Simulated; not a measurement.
**The hydrogen atom (doublet): density functionals in def2-TZVPD**

Aim: run the hydrogen atom (doublet) with a set of functionals in one basis and compare levels, spin and time.

Program: an electronic-structure code, Gaussian basis. Level of theory: def2-TZVPD, all electrons in the functionals, frozen cores in the correlation of double hybrids and RPA. These are calculated values, not measurements.

The runs, in order: SPW92, PBE, BLYP, revPBE, r2SCAN, B97M-V, PBE0, B3LYP, r2SCANh, r2SCAN0, BHLYP, CAM-B3LYP, wB97X-V, wB97M-V, HSE06, B2PLYP, PBE-QIDH, RPA-PBE.

6 further runs of the same task are left out: 6 set aside as unsound or not needed.

### 1 The atom

A free atom, in its lowest state of this spin that the program finds.

1 atom, charge 0, spin multiplicity 2.

No dispersion term is added; B97M-V, wB97X-V, wB97M-V hold VV10 nonlocal correlation. B3LYP takes the VWN-RPA correlation. HSE06 is the plane-wave form.

### 2 SPW92 (unrestricted)

Input file in.yaml:

```yaml
crystal:
  periodic: [false, false, false]
  atoms:
    - {symbol: H, position_ang: [0.000000, 0.000000, 0.000000]}
basis:
  gaussian: {orbitals: def2-TZVPD}
magnetization: {spin_polarized: true, initial_magnetization: 1}
hamiltonian: {xc: {name: SPW92}}
```

Command:

```bash
dft run in.yaml --threads 1 --pin off --events-out ev --progress --plain --max-ram 2393MiB
```

Log:

```text
Functional definition: SPW92
  name "SPW92"
  cite "Dirac, Proc. Camb. Phil. Soc. 26, 376 (1930) doi:10.1017/S0305004100016108"
  cite "Slater, Phys. Rev. 81, 385 (1951) doi:10.1103/PhysRev.81.385"
  cite "Perdew & Wang, Phys. Rev. B 45, 13244 (1992) doi:10.1103/PhysRevB.45.13244"
  exchange = slater_x
  correlation = pw_c
44 factors; their error is unknown
mean field evaluation 1: about -13.0154 eV, gradient 4.5e-1 eV
mean field evaluation 2: about -13.0177 eV, gradient 5.2e-2 eV
mean field evaluation 4: about -13.0175 eV, gradient 2.9e-4 eV
mean field evaluation 8: about -13.0175 eV, gradient 2.8e-6 eV
mean field -13.01747961 eV, -0.4783835522 hartree, gradient 2.8e-6 eV, S^2 0.750000; 0 other end points of the search recorded, 0 dependent functions left out
reference -13.01749423 eV, -0.4783840895 hartree; 1, 0 occupied and 8, 9 virtual orbitals, 44 factors
Total energy: -13.01749423 eV, -0.4783840895 hartree
```

Run time: 0.06 s. Hardware: 1 thread of Intel Xeon Platinum 8559C, shared host.

From the report: ⟨S²⟩ of the determinant 0.750 (pure doublet: 0.75).

### 3 PBE (unrestricted)

in.yaml: that of step 2 with these lines changed.

```diff
@@ -7,2 +7,3 @@
 magnetization: {spin_polarized: true, initial_magnetization: 1}
-hamiltonian: {xc: {name: SPW92}}
+hamiltonian: {xc: {name: PBE}}
+output: {orbitals: {seedname: orbitals}}
```

The command is unchanged.

Log:

```text
Functional definition: PBE
  name "PBE"
  cite "Perdew, Burke & Ernzerhof, Phys. Rev. Lett. 77, 3865 (1996) doi:10.1103/PhysRevLett.77.3865"
  parent pbe
  parameter kappa = 0.804
  parameter beta = 0.06672455060314922
  exchange = pbe_x(kappa = kappa, mu = beta*pi^2/3)
  correlation = pbe_c(beta = beta)
44 factors; their error is unknown
mean field evaluation 1: about -13.5909 eV, gradient 5.6e-1 eV
mean field evaluation 2: about -13.5954 eV, gradient 8.9e-2 eV
mean field evaluation 4: about -13.5952 eV, gradient 7.4e-4 eV
mean field evaluation 8: about -13.5952 eV, gradient 8.1e-6 eV
mean field -13.59521450 eV, -0.4996149176 hartree, gradient 8.1e-6 eV, S^2 0.750000; 0 other end points of the search recorded, 0 dependent functions left out
reference -13.59523485 eV, -0.4996156654 hartree; 1, 0 occupied and 8, 9 virtual orbitals, 44 factors
Total energy: -13.59523485 eV, -0.4996156654 hartree
```

Run time: 0.09 s. Hardware: 1 thread of Intel Xeon Platinum 8559C, shared host.

From the report: ⟨S²⟩ of the determinant 0.750 (pure doublet: 0.75).

### 4 BLYP (unrestricted)

in.yaml: that of step 3 with these lines changed.

```diff
@@ -7,3 +7,2 @@
 magnetization: {spin_polarized: true, initial_magnetization: 1}
-hamiltonian: {xc: {name: PBE}}
-output: {orbitals: {seedname: orbitals}}
+hamiltonian: {xc: {name: BLYP}}
```

Launched as before.

Log:

```text
Functional definition: BLYP
  name "BLYP"
  cite "Becke, Phys. Rev. A 38, 3098 (1988) doi:10.1103/PhysRevA.38.3098"
  cite "Lee, Yang & Parr, Phys. Rev. B 37, 785 (1988) doi:10.1103/PhysRevB.37.785"
  parameter beta = 0.0042
  parameter a = 0.04918
  parameter b = 0.132
  parameter c = 0.2533
  parameter d = 0.349
  exchange = b88_x(beta = beta)
  correlation = lyp_c(a = a, b = b, c = c, d = d)
44 factors; their error is unknown
mean field evaluation 1: about -13.5339 eV, gradient 6.5e-1 eV
mean field evaluation 2: about -13.5391 eV, gradient 9.9e-2 eV
mean field evaluation 4: about -13.5389 eV, gradient 4.6e-4 eV
mean field evaluation 8: about -13.5389 eV, gradient 6.5e-6 eV
mean field -13.53893458 eV, -0.4975466686 hartree, gradient 6.5e-6 eV, S^2 0.750000; 0 other end points of the search recorded, 0 dependent functions left out
reference -13.53908557 eV, -0.4975522174 hartree; 1, 0 occupied and 8, 9 virtual orbitals, 44 factors
Total energy: -13.53908557 eV, -0.4975522174 hartree
```

Run time: 0.09 s. Hardware: 1 thread of Intel Xeon Platinum 8559C, shared host.

From the report: ⟨S²⟩ of the determinant 0.750 (pure doublet: 0.75).

### 5 revPBE (unrestricted)

in.yaml: that of step 4 with these lines changed.

```diff
@@ -7,2 +7,2 @@
 magnetization: {spin_polarized: true, initial_magnetization: 1}
-hamiltonian: {xc: {name: BLYP}}
+hamiltonian: {xc: {name: revPBE}}
```

Launched as before.

Log:

```text
Functional definition: revPBE
  name "revPBE"
  cite "Zhang & Yang, Phys. Rev. Lett. 80, 890 (1998) doi:10.1103/PhysRevLett.80.890"
  cite "Perdew, Burke & Ernzerhof, Phys. Rev. Lett. 77, 3865 (1996) doi:10.1103/PhysRevLett.77.3865"
  parameter kappa = 1.245
  parameter beta = 0.06672455060314922
  exchange = pbe_x(kappa = kappa, mu = beta*pi^2/3)
  correlation = pbe_c(beta = beta)
44 factors; their error is unknown
mean field evaluation 1: about -13.7139 eV, gradient 5.4e-1 eV
mean field evaluation 2: about -13.7180 eV, gradient 8.4e-2 eV
mean field evaluation 4: about -13.7178 eV, gradient 4.5e-4 eV
mean field evaluation 8: about -13.7178 eV, gradient 8.1e-6 eV
mean field -13.71784905 eV, -0.5041216543 hartree, gradient 8.1e-6 eV, S^2 0.750000; 0 other end points of the search recorded, 0 dependent functions left out
reference -13.71787487 eV, -0.5041226032 hartree; 1, 0 occupied and 8, 9 virtual orbitals, 44 factors
Total energy: -13.71787487 eV, -0.5041226032 hartree
```

It took 0.09 s on 1 thread of Intel Xeon Platinum 8559C, shared host.

From the report: ⟨S²⟩ of the determinant 0.750 (pure doublet: 0.75).

### 6 r2SCAN (unrestricted)

in.yaml: that of step 5 with these lines changed.

```diff
@@ -7,2 +7,2 @@
 magnetization: {spin_polarized: true, initial_magnetization: 1}
-hamiltonian: {xc: {name: revPBE}}
+hamiltonian: {xc: {name: r2SCAN}}
```

Same command.

Log:

```text
Functional definition: r2SCAN
  name "r2SCAN"
  cite "Furness, Kaplan, Ning, Perdew & Sun, J. Phys. Chem. Lett. 11, 8208 (2020) doi:10.1021/acs.jpclett.0c02405"
  cite "Furness, Kaplan, Ning, Perdew & Sun, J. Phys. Chem. Lett. 11, 9248 (2020) doi:10.1021/acs.jpclett.0c03077"
  parent r2scan
  parameter k0 = 0.174
  parameter k1 = 0.065
  parameter a1 = 4.9479
  exchange = r2scan_x(k0 = k0, k1 = k1, a1 = a1)
  correlation = r2scan_c
44 factors; their error is unknown
mean field evaluation 1: about -13.6038 eV, gradient 1.5e-1 eV
mean field evaluation 2: about -13.6039 eV, gradient 3.7e-3 eV
mean field evaluation 4: about -13.6037 eV, gradient 7.0e-4 eV
mean field -13.60368691 eV, -0.4999262731 hartree, gradient 1.9e-7 eV, S^2 0.750000; 0 other end points of the search recorded, 0 dependent functions left out
reference -13.60369515 eV, -0.4999265757 hartree; 1, 0 occupied and 8, 9 virtual orbitals, 44 factors
Total energy: -13.60369515 eV, -0.4999265757 hartree
```

Wall time 0.18 s (1 thread of Intel Xeon Platinum 8559C, shared host).

From the report: ⟨S²⟩ of the determinant 0.750 (pure doublet: 0.75).

### 7 B97M-V (unrestricted)

in.yaml: that of step 6 with these lines changed.

```diff
@@ -7,2 +7,2 @@
 magnetization: {spin_polarized: true, initial_magnetization: 1}
-hamiltonian: {xc: {name: r2SCAN}}
+hamiltonian: {xc: {name: B97M-V}}
```

The command is unchanged.

Log, cut to the lines that bear on the results:

```text
Functional definition: B97M-V
  name "B97M-V"
  cite "Mardirossian & Head-Gordon, J. Chem. Phys. 142, 074111 (2015) doi:10.1063/1.4907719"
  cite "Becke, J. Chem. Phys. 107, 8554 (1997) doi:10.1063/1.475007"
  cite "Vydrov & Van Voorhis, J. Chem. Phys. 133, 244103 (2010) doi:10.1063/1.3521275"
  # Of w^i u^j: cxij and so on, Table III.
[...]
  gx(w, u) = cx00 + cx01*u + cx02*u^2 + (cx10 + cx11*u)*w
  gss(w, u) = css00 + css02*u^2 + css10*w + (css32*w^3 + css42*w^4)*u^2
  gos(w, u) = cos00 + cos01*u + cos03*u^3 + cos10*w + cos32*w^3*u^2
[...]
      + integral(e_c_pw_mod_opposite_spin*gos(b97_w_opposite, b97_u_opposite)) + vv10(b, c)
44 factors; their error is unknown
[...]
mean field -13.61394195 eV, -0.5003031389 hartree, gradient 6.2e-5 eV, S^2 0.750000; 0 other end points of the search recorded, 0 dependent functions left out
reference -13.61397658 eV, -0.5003044113 hartree; 1, 0 occupied and 8, 9 virtual orbitals, 44 factors
Total energy: -13.61397658 eV, -0.5003044113 hartree
```

Run time: 0.18 s. Hardware: 1 thread of Intel Xeon Platinum 8559C, shared host.

From the report: ⟨S²⟩ of the determinant 0.750 (pure doublet: 0.75).

### 8 PBE0 (unrestricted)

in.yaml: that of step 7 with these lines changed.

```diff
@@ -7,2 +7,3 @@
 magnetization: {spin_polarized: true, initial_magnetization: 1}
-hamiltonian: {xc: {name: B97M-V}}
+hamiltonian: {xc: {name: PBE0}}
+output: {orbitals: {seedname: orbitals}}
```

Launched as before.

Log:

```text
Functional definition: PBE0
  name "PBE0"
  cite "Adamo & Barone, J. Chem. Phys. 110, 6158 (1999) doi:10.1063/1.478522"
  cite "Perdew, Burke & Ernzerhof, Phys. Rev. Lett. 77, 3865 (1996) doi:10.1103/PhysRevLett.77.3865"
  parent pbe
  parameter a = 0.25
  parameter kappa = 0.804
  parameter beta = 0.06672455060314922
  exchange = (1 - a)*pbe_x(kappa = kappa, mu = beta*pi^2/3) + a*exact_x
  correlation = pbe_c(beta = beta)
44 factors; their error is unknown
mean field evaluation 1: about -13.6329 eV, gradient 2.9e-1 eV
mean field evaluation 2: about -13.6341 eV, gradient 1.5e-2 eV
mean field evaluation 4: about -13.6339 eV, gradient 6.1e-4 eV
mean field evaluation 8: about -13.6339 eV, gradient 7.3e-7 eV
mean field -13.63387629 eV, -0.5010357123 hartree, gradient 7.3e-7 eV, S^2 0.750000; 0 other end points of the search recorded, 0 dependent functions left out
reference -13.63389210 eV, -0.5010362932 hartree; 1, 0 occupied and 8, 9 virtual orbitals, 44 factors
Total energy: -13.63389210 eV, -0.5010362932 hartree
```

It took 0.09 s on 1 thread of Intel Xeon Platinum 8559C, shared host.

From the report: ⟨S²⟩ of the determinant 0.750 (pure doublet: 0.75).

### 9 B3LYP (unrestricted)

in.yaml: that of step 8 with these lines changed.

```diff
@@ -7,3 +7,2 @@
 magnetization: {spin_polarized: true, initial_magnetization: 1}
-hamiltonian: {xc: {name: PBE0}}
-output: {orbitals: {seedname: orbitals}}
+hamiltonian: {xc: {name: B3LYP}}
```

The command is unchanged.

Log:

```text
Functional definition: B3LYP
  name "B3LYP"
  cite "Stephens, Devlin, Chabalowski & Frisch, J. Phys. Chem. 98, 11623 (1994) doi:10.1021/j100096a001"
  cite "Becke, Phys. Rev. A 38, 3098 (1988) doi:10.1103/PhysRevA.38.3098"
  cite "Lee, Yang & Parr, Phys. Rev. B 37, 785 (1988) doi:10.1103/PhysRevB.37.785"
  cite "Vosko, Wilk & Nusair, Can. J. Phys. 58, 1200 (1980) doi:10.1139/p80-159"
  parameter a0 = 0.2
  parameter ax = 0.72
  parameter ac = 0.81
  exchange = (1 - a0 - ax)*slater_x + ax*b88_x + a0*exact_x
  correlation = (1 - ac)*vwn_rpa_c + ac*lyp_c
44 factors; their error is unknown
mean field evaluation 1: about -13.6642 eV, gradient 1.1e-1 eV
mean field evaluation 2: about -13.6644 eV, gradient 1.0e-2 eV
mean field evaluation 4: about -13.6642 eV, gradient 6.4e-4 eV
mean field evaluation 8: about -13.6642 eV, gradient 5.9e-8 eV
mean field -13.66419914 eV, -0.5021500564 hartree, gradient 5.9e-8 eV, S^2 0.750000; 0 other end points of the search recorded, 0 dependent functions left out
reference -13.66431262 eV, -0.5021542268 hartree; 1, 0 occupied and 8, 9 virtual orbitals, 44 factors
Total energy: -13.66431262 eV, -0.5021542268 hartree
```

Run time: 0.09 s. Hardware: 1 thread of Intel Xeon Platinum 8559C, shared host.

From the report: ⟨S²⟩ of the determinant 0.750 (pure doublet: 0.75).

### 10 r2SCANh (unrestricted)

in.yaml: that of step 9 with these lines changed.

```diff
@@ -7,2 +7,2 @@
 magnetization: {spin_polarized: true, initial_magnetization: 1}
-hamiltonian: {xc: {name: B3LYP}}
+hamiltonian: {xc: {name: r2SCANh}}
```

Same command.

Log:

```text
Functional definition: r2SCANh
  name "r2SCANh"
  cite "Bursch, Neugebauer, Ehlert & Grimme, J. Chem. Phys. 156, 134105 (2022) doi:10.1063/5.0086040"
  cite "Furness, Kaplan, Ning, Perdew & Sun, J. Phys. Chem. Lett. 11, 8208 (2020) doi:10.1021/acs.jpclett.0c02405"
  cite "Furness, Kaplan, Ning, Perdew & Sun, J. Phys. Chem. Lett. 11, 9248 (2020) doi:10.1021/acs.jpclett.0c03077"
  parent r2scan
  parameter a = 0.1
  parameter k0 = 0.174
  parameter k1 = 0.065
  parameter a1 = 4.9479
  exchange = (1 - a)*r2scan_x(k0 = k0, k1 = k1, a1 = a1) + a*exact_x
  correlation = r2scan_c
44 factors; their error is unknown
mean field evaluation 1: about -13.6028 eV, gradient 1.7e-1 eV
mean field evaluation 2: about -13.6032 eV, gradient 1.6e-2 eV
mean field evaluation 4: about -13.6030 eV, gradient 1.7e-3 eV
mean field evaluation 8: about -13.6030 eV, gradient 5.4e-7 eV
mean field -13.60300625 eV, -0.4999012594 hartree, gradient 5.4e-7 eV, S^2 0.750000; 0 other end points of the search recorded, 0 dependent functions left out
reference -13.60301364 eV, -0.4999015309 hartree; 1, 0 occupied and 8, 9 virtual orbitals, 44 factors
Total energy: -13.60301364 eV, -0.4999015309 hartree
```

Run time: 0.3 s. Hardware: 1 thread of Intel Xeon Platinum 8559C, shared host.

From the report: ⟨S²⟩ of the determinant 0.750 (pure doublet: 0.75).

(Continued in part 2 of 2.)
